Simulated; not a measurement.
**CHAlB (quartet): relaxing a cheap start**

Where does this start of CHAlB (quartet) end when it is relaxed?

Program: an electronic-structure code, Gaussian basis. Level of theory: UKS PBE0/def2-TZVP. These are calculated values, not measurements.

## Step 1: Where the work starts

4 atoms, charge 0, spin multiplicity 4.

Atoms are counted from 1 here; the program's logs count them from 0.

Bond lengths: Al1–C2 1.865 Å, C2–B3 1.529 Å, C2–H4 1.070 Å. Angles: Al1–C2–B3 155.9°, Al1–C2–H4 100.8°, B3–C2–H4 103.2°.

The start was built by rule and, where that kept it together, relaxed with GFN2-xTB. Sticks and bond lists go by distance. 

## Step 2: Relaxation

in.yaml

```yaml
crystal:
  periodic: [false, false, false]
  atoms:
    - {symbol: Al, position_ang: [-1.175825, -0.110901, 0.000000]}
    - {symbol: C, position_ang: [0.656275, 0.239099, 0.000000]}
    - {symbol: B, position_ang: [2.144275, -0.110901, 0.000000]}
    - {symbol: H, position_ang: [0.656275, 1.309099, 0.000000]}
basis:
  gaussian: {orbitals: def2-TZVP}
magnetization: {spin_polarized: true, initial_magnetization: 3}
hamiltonian: {xc: pbe0}
relax: {f_tol: 0.004, max_steps: 80}
```

Launch:

```sh
dft run in.yaml --threads 1 --pin off --events-out ev --progress --plain --max-ram 2176MiB
```

Output, shortened:

```text
Functional definition: PBE0
  name "PBE0"
  cite "Adamo & Barone, J. Chem. Phys. 110, 6158 (1999) doi:10.1063/1.478522"
  cite "Perdew, Burke & Ernzerhof, Phys. Rev. Lett. 77, 3865 (1996) doi:10.1103/PhysRevLett.77.3865"
  parent pbe
[...]
672 factors; their error is unknown
[...]
mean field -8314.45419117 eV, -305.5505557859 hartree, gradient 7.2e-6 eV, S^2 3.809770; 7 other end points of the search recorded, 0 dependent functions left out
[...]
reference -8314.45422090 eV, -305.5505568786 hartree; 14, 11 occupied and 91, 94 virtual orbitals, 672 factors
relax step   1: F+E_penalty+E_count = -8314.45419117 eV  Δ(F+E_penalty+E_count) = +0.000e0 eV  max|allowed force component| = 4.154e0 eV/Å  Δτ_max = 0.0000 Å  (219 SCF iters, accepted)
[...]
WARN: the results are in doubt because the forces break the atoms' symmetry
[...]
relax step   4: F+E_penalty+E_count = -8314.93944990 eV  Δ(F+E_penalty+E_count) = -3.459e-2 eV  max|allowed force component| = 6.759e-1 eV/Å  Δτ_max = 0.0979 Å  (58 SCF iters, accepted)
[...]
relax step   7: F+E_penalty+E_count = -8315.25401606 eV  Δ(F+E_penalty+E_count) = -2.447e-1 eV  max|allowed force component| = 1.209e0 eV/Å  Δτ_max = 0.1148 Å  (54 SCF iters, accepted)
[...]
relax step  10: F+E_penalty+E_count = -8316.02490403 eV  Δ(F+E_penalty+E_count) = -3.053e-1 eV  max|allowed force component| = 7.007e-1 eV/Å  Δτ_max = 0.1949 Å  (44 SCF iters, accepted)
[...]
relax step  13: F+E_penalty+E_count = -8316.04967113 eV  Δ(F+E_penalty+E_count) = -1.040e-3 eV  max|allowed force component| = 9.282e-2 eV/Å  Δτ_max = 0.0102 Å  (41 SCF iters, accepted)
[...]
relax step  14: F+E_penalty+E_count = -8316.04982073 eV  Δ(F+E_penalty+E_count) = -1.496e-4 eV  max|allowed force component| = 1.162e-2 eV/Å  Δτ_max = 0.0035 Å  (40 SCF iters, accepted)
[...]
relax step  15: F+E_penalty+E_count = -8316.04982445 eV  Δ(F+E_penalty+E_count) = -3.716e-6 eV  max|allowed force component| = 2.717e-3 eV/Å  Δτ_max = 0.0004 Å  (28 SCF iters, accepted)
672 factors; their error is unknown
mean field -8316.04982445 eV, -305.6091942276 hartree, gradient 4.1e-5 eV, S^2 3.765579; 2 other end points of the search recorded, 0 dependent functions left out
[...]
reference -8316.04985192 eV, -305.6091952370 hartree; 14, 11 occupied and 91, 94 virtual orbitals, 672 factors
Total energy: -8316.04985192 eV, -305.6091952370 hartree
Atom 0 at    -0.763852    -0.515549     0.015604 Å, force    -0.000176     0.000006    -0.000000 eV/Å
Atom 1 at     0.711125     0.644442    -0.006241 Å, force     0.000332    -0.002717     0.000056 eV/Å
Atom 2 at     1.505933    -0.522391     0.018818 Å, force    -0.000382     0.000863    -0.000018 eV/Å
Atom 3 at     0.827795     1.719894    -0.028181 Å, force     0.000225     0.001849    -0.000038 eV/Å
Dipole moment:    -0.403478    -0.085750     0.001216 e Å
```

Run time: 98 s. Hardware: 1 thread of Intel Xeon Platinum 8488C, shared host; peak memory 0.25 GiB.

Along the way:

```
step  energy from step 1 (eV)  largest force component (eV/Å)
   1                   0.0000                          4.1536
   2                  -0.3705                          2.0298
   3                  -0.4507                          0.8410
   4                  -0.4853                          0.6759
   5                  -0.5091                          0.7524
   6                  -0.5552                          1.0053
   7                  -0.7998                          1.2091
   8                  -1.0054                          1.3064
   9                  -1.2654                          1.2591
  10                  -1.5707                          0.7007
  11                  -1.5882                          0.2996
  12                  -1.5944                          0.2821
  13                  -1.5955                          0.0928
  14                  -1.5956                          0.0116
  15                  -1.5956                          0.0027
```

Distances of close pairs at the start and the end, largest changes first:

```
  bond  before (Å)  after (Å)  change (Å)
Al1–B3       3.320      2.270      -1.050
 C2–B3       1.529      1.412      -0.117
 C2–H4       1.070      1.082      +0.012
Al1–C2       1.865      1.877      +0.011
```

Mulliken charges at the end point, from the report:

```
atom  value (e)
 Al1       0.19
  C2      -0.28
  B3      -0.07
  H4       0.16
```

At the end: Bond lengths: Al1–C2 1.877 Å, Al1–B3 2.270 Å, C2–B3 1.412 Å, C2–H4 1.082 Å. Angles: C2–Al1–B3 38.4°, Al1–C2–B3 86.1°, Al1–C2–H4 134.4°, B3–C2–H4 139.6°, Al1–B3–C2 55.6°.

## Step 3: Outcome

| quantity | value |
| --- | --- |
| steps | 15 |
| energy gained | 1.596 eV |
| shift from the start (rms) | 0.564 Å |
| total energy | -8316.0499 eV |
| dipole moment | 1.98 D |
| ⟨S²⟩ | 3.766 |

**Reading.** By distance, Al1–B3 formed. Al1–B3 went from 3.320 to 2.270 Å. No vibrations were run, so this is a stationary point, not a proven minimum, and this spin need not be the ground state's.
